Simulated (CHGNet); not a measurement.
# Chalcopyrite ZnSiP₂

Level of theory: the machine-learned potential CHGNet 0.3.0 (trained on PBE and PBE+U data).

Cell: relaxed at this level.

* **lattice constant a**: 5.426 Å
* **lattice parameter c**: 10.491 Å

Measured, for comparison: lattice constant a 5.399 Å, lattice parameter c 10.450 Å (293 K, not corrected to a static lattice; as tabulated in Martinez et al. (2015), arXiv:1506.05371). Computed (rounded) less measured: lattice constant a +0.5 %, lattice parameter c +0.4 %.

A machine-learned potential is trained on density-functional data: it inherits that level's misses and adds fitting errors of its own.
